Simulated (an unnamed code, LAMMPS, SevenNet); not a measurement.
How well does each level of theory give the elastic constant C44 of fcc Pd?

Reference value: 71.2 GPa (measured, 0 K, extrapolated to 0 K; zero-point effects included; as tabulated in Malica and Corso (2021), arXiv:2109.00459).

```tsv
level (code)	value (GPa)	cell (Å³/atom)	difference (%)
Morse jacobson2022 (LAMMPS)	160	14.61	+125
SevenNet-0	72.9	15.47	+2.4
SevenNet-l3i5	80.6	15.46	+13.2
LDA (unnamed code)	79.0	14.15	+11.0
PBE (unnamed code)	60.7	15.33	-14.7
PBEsol (unnamed code)	74.3	14.55	+4.4
r²SCAN (unnamed code)	60.1	14.93	-15.6
```

Once the reference is moved by up to 3.3 % (a margin picked here for doubts on the reference and the settings, and for temperature and zero-point motion) and values within 1.7 % count as equal, the nearest can be SevenNet-0 (+2.4 %) or PBEsol (+4.4 %). Among them Morse jacobson2022 (+125 %) misses by most. Within 20 %: SevenNet-0, SevenNet-l3i5, LDA, PBE, PBEsol, r²SCAN.

The reference isn't brought to a static lattice, while the calculations are for one, so the differences are not the levels' errors alone. The crystal itself was run without spin with LDA, PBE, PBEsol, r²SCAN; a magnetic state was not tried in these runs. Each level is taken at its own relaxed cell. Cutoffs differ between the levels. The unnamed code's density-functional and Hartree–Fock values are scalar-relativistic unless marked +SOC, with PAW data made under PBE.

Empirical potentials (Morse jacobson2022) are fitted to chosen data: where that held the value shown, agreement is built in, and what lay outside the fit can be far off. Machine-learned potentials (SevenNet-0, SevenNet-l3i5) are trained on DFT data: a solid inside that data is no test of them.

Differences are worked out from the printed values.

The unnamed code is an electronic-structure program.
